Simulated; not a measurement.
# BHO (singlet): correlated methods under varied settings at distance O2–H3 = 1.505 Å

What do other methods and options give for BHO (singlet) at this geometry, and how long do they take?

Computed with an electronic-structure code, Gaussian basis. Level: the settings change from run to run.

26 further runs of the same task are left out: 2 for a mislabelled method, 20 that didn't finish, 4 set aside as unsound or not needed.

## 1. What is computed

The geometry derives from a PBE0/def2-TZVP stationary point (not a proven minimum). One bond is set to the value named and the two fragments are kept rigid.

3 atoms, charge 0, spin multiplicity 1.

Atoms are counted from 1 here; the program's logs count them from 0.

Bond lengths: B1–O2 1.272 Å.

## 2. CASSCF(8,4)/6-31G

File in.yaml:

```yaml
crystal:
  periodic: [false, false, false]
  atoms:
    - {symbol: B, position_ang: [0.000000, 0.000000, -1.349714]}
    - {symbol: O, position_ang: [0.000000, 0.000000, -0.077643]}
    - {symbol: H, position_ang: [0.000000, 0.000000, 1.427357]}
basis:
  gaussian: {orbitals: 6-31G}
correlation: {active_space: {window: {electrons: 8, orbitals: 4}}}
```

Started as:

```sh
> dft run in.yaml --threads 1 --pin off --events-out ev --progress --plain --max-ram 2393MiB
```

The program printed:

```text
Functional definition: HF
  name "HF"
  cite "Fock, Z. Phys. 61, 126 (1930) doi:10.1007/BF01340294"
  parent pbe
  exchange = exact_x
  correlation = 0
233 factors; integrals over basis functions are off by at most 2.4e-4 eV
mean field evaluation 1: about -2717.3724 eV, gradient 2.9e1 eV
mean field evaluation 2: about -2717.3757 eV, gradient 2.9e1 eV
mean field evaluation 4: about -2719.1300 eV, gradient 1.4e0 eV
mean field evaluation 8: about -2719.1422 eV, gradient 7.5e-4 eV
mean field -2719.14219319 eV, -99.9266324991 hartree, gradient 6.3e-6 eV, S^2 0.000000; 0 other end points of the search recorded, 0 dependent functions left out
reference -2719.14219319 eV, -99.9266324991 hartree; 7, 7 occupied and 13, 13 virtual orbitals, 233 factors
state -2719.14219319 eV, -99.9266324991 hartree
Total energy: -2719.14219319 eV, -99.9266324991 hartree
```

It took 0.21 s on 1 thread of Intel Xeon Platinum 8488C, shared host.

From the report: 1 determinant; active occupations 2.00, 2.00, 2.00, 2.00. With so small a space the active step adds no correlation: the energy is the mean field's.

## 3. CCSD(T) on RHF/aug-cc-pVDZ

in.yaml, as its differences from that of step 2:

```diff
@@ -7,3 +7,4 @@
 basis:
-  gaussian: {orbitals: 6-31G}
-correlation: {active_space: {window: {electrons: 8, orbitals: 4}}}
+  gaussian: {orbitals: aug-cc-pVDZ}
+magnetization: {spin_polarized: false}
+correlation: {method: ccsd_t, electrons: outside_noble_gas}
```

Same command.

The program printed (excerpt; [...] marks lines left out):

```text
Functional definition: HF
  name "HF"
  cite "Fock, Z. Phys. 61, 126 (1930) doi:10.1007/BF01340294"
  parent pbe
[...]
532 factors; integrals over basis functions are off by at most 8.5e-4 eV
[...]
mean field -2720.55055934 eV, -99.9783890005 hartree, gradient 1.9e-6 eV, S^2 0.000000; 0 other end points of the search recorded, 0 dependent functions left out; unrestricted orbitals would lower it
2 core orbitals not correlated: weight in the atoms' cores, before any rotation towards them, 1.000 or more for the frozen orbitals, at most 0.000 for the correlated occupied ones
reference -2720.55055934 eV, -99.9783890005 hartree; 5, 5 occupied and 48, 48 virtual orbitals, 532 factors
second order -7.96758016 eV of doubles, -0.00000000 eV of singles
cycle   1  -7.83218087 eV  change    1.4e-1 eV  update   1.3e-1
[...]
cycle  13  -8.40335727 eV  change   -5.2e-6 eV  update   3.4e-6
perturbative correction -0.45527114 eV, -0.0167309057 hartree
Total energy: -2729.40918775 eV, -100.3039375900 hartree
```

Wall time 0.72 s (1 thread of Intel Xeon Platinum 8488C, shared host).

From the report: correlation -8.8586 eV; T1 0.057; largest double amplitude 0.10.

## 4. NEVPT2(4,5)/6-31G*

File in.yaml:

```yaml
crystal:
  periodic: [false, false, false]
  atoms:
    - {symbol: B, position_ang: [0.000000, 0.000000, -1.349714]}
    - {symbol: O, position_ang: [0.000000, 0.000000, -0.077643]}
    - {symbol: H, position_ang: [0.000000, 0.000000, 1.427357]}
basis:
  gaussian: {orbitals: "6-31G*"}
correlation: {method: sc_nevpt2, electrons: all, active_space: {window: {electrons: 4, orbitals: 5}}}
scf: {lower_state_search: light}
output: {forces: true}
```

The command is unchanged.

The program printed (excerpt; [...] marks lines left out):

```text
Functional definition: HF
  name "HF"
  cite "Fock, Z. Phys. 61, 126 (1930) doi:10.1007/BF01340294"
  parent pbe
[...]
300 factors; integrals over basis functions are off by at most 7.3e-4 eV
[...]
mean field -2719.95405905 eV, -99.9564680191 hartree, gradient 5.0e-6 eV, S^2 0.000000; 0 other end points of the search recorded, 0 dependent functions left out; unrestricted orbitals would lower it
reference -2719.95405905 eV, -99.9564680191 hartree; 7, 7 occupied and 25, 25 virtual orbitals, 300 factors
state -2721.83635272 eV, -100.0256410354 hartree
state -2721.83635272 eV, -100.0256410354 hartree; corrected -2727.23035926 eV, -100.2238671196 hartree
state -2721.74958036 eV, -100.0224522099 hartree
state -2721.74958036 eV, -100.0224522099 hartree; corrected -2727.59402189 eV, -100.2372314750 hartree
state -2721.74958036 eV, -100.0224522099 hartree; corrected -2727.59402189 eV, -100.2372314750 hartree
[...]
WARN: the results are in doubt because another end's mean lies 0.087 eV lower, and its corrected mean 0.364 eV higher
Total energy: -2727.59402189 eV, -100.2372314750 hartree
Atom 0 at     0.000000     0.000000    -1.349714 Å, force     0.000000    -0.000000    -1.279608 eV/Å
Atom 1 at     0.000000     0.000000    -0.077643 Å, force    -0.000000     0.000000     6.097860 eV/Å
Atom 2 at     0.000000     0.000000     1.427357 Å, force     0.000000    -0.000000    -4.818252 eV/Å
Dipole moment:     0.000000     0.000000     0.694448 e Å
In doubt: another end's mean lies 0.087 eV lower, and its corrected mean 0.364 eV higher
```

Wall time 1.4 s (1 thread of Intel Xeon Platinum 8488C, shared host).

From the report: 28 determinants; active occupations 1.93, 1.90, 0.09, 0.04, 0.04. The program marks this result as in doubt; its last lines say why.

## 5. BCCD(T)/6-31G

File in.yaml:

```yaml
crystal:
  periodic: [false, false, false]
  atoms:
    - {symbol: B, position_ang: [0.000000, 0.000000, -1.349714]}
    - {symbol: O, position_ang: [0.000000, 0.000000, -0.077643]}
    - {symbol: H, position_ang: [0.000000, 0.000000, 1.427357]}
basis:
  gaussian: {orbitals: 6-31G}
magnetization: {spin_polarized: true, initial_magnetization: 0}
hamiltonian: {xc: {name: r2SCAN}}
correlation: {method: bccd_t, electrons: outside_noble_gas}
```

Same command.

The program printed (excerpt; [...] marks lines left out):

```text
Functional definition: r2SCAN
  name "r2SCAN"
  cite "Furness, Kaplan, Ning, Perdew & Sun, J. Phys. Chem. Lett. 11, 8208 (2020) doi:10.1021/acs.jpclett.0c02405"
  cite "Furness, Kaplan, Ning, Perdew & Sun, J. Phys. Chem. Lett. 11, 9248 (2020) doi:10.1021/acs.jpclett.0c03077"
  parent r2scan
[...]
233 factors; integrals over basis functions are off by at most 2.4e-4 eV
[...]
mean field -2733.47906870 eV, -100.4535029562 hartree, gradient 8.1e-6 eV, S^2 0.352932; 5 other end points of the search recorded, 0 dependent functions left out
2 core orbitals not correlated: weight in the atoms' cores, before any rotation towards them, 1.000 or more for the frozen orbitals, at most 0.000 for the correlated occupied ones
reference -2718.75095170 eV, -99.9122546395 hartree; 5, 5 occupied and 13, 13 virtual orbitals, 233 factors
second order -6.08602826 eV of doubles, -0.29819172 eV of singles
cycle   1  -5.52619661 eV  change   -1.4e-1 eV  update   9.2e-2
[...]
cycle  27  -6.13336151 eV  change   -2.4e-6 eV  update   1.0e-6
perturbative correction -0.38928461 eV, -0.0143059455 hartree
WARN: these amplitudes may be one of several solutions (largest doubles amplitude 0.17, level shift 5.39 eV)
Total energy: -2725.27359782 eV, -100.1519574631 hartree
```

Run time: 3 s. Hardware: 1 thread of Intel Xeon Platinum 8488C, shared host.

From the report: ⟨S²⟩ of the determinant 0.353 (pure singlet: 0.00); correlation -6.5226 eV; largest double amplitude 0.17. The report flags that the cluster equations may have other roots.

## 6. The runs in one table

Where basis and cores are those of an earlier FCI/6-31G run (-2725.3898 eV), and the state is the same kind, the miss against it is given. † marks a result that the program doubts.

```tsv
level	correlated	functions	energy (eV)	from FCI (meV)	time
CASSCF(8,4)/6-31G		20	-2719.1422	6247.6	0.21 s
CCSD(T) on RHF/aug-cc-pVDZ	outside noble gas	55	-2729.4092		0.72 s
NEVPT2(4,5)/6-31G* †	all	32	-2727.5940		1.4 s
BCCD(T)/6-31G (on r2SCAN orbitals) †	outside noble gas	20	-2725.2736	116.2	3 s
```

## 7. What came out

```
quantity                                      value
    runs                                          4
quickest                  CASSCF(8,4)/6-31G, 0.21 s
 slowest  BCCD(T)/6-31G (on r2SCAN orbitals) †, 3 s
```

Total energies in different bases, with other cores or another treatment of relativity can't be set against each other. BCCD(T)/6-31G (on r2SCAN orbitals) † took 14 times as long as CASSCF(8,4)/6-31G; the jobs differ in more than the method. Hartree-Fock, CASSCF and CASCI lack dynamic correlation by design. Cores frozen from Kohn-Sham orbitals shift the total energy.
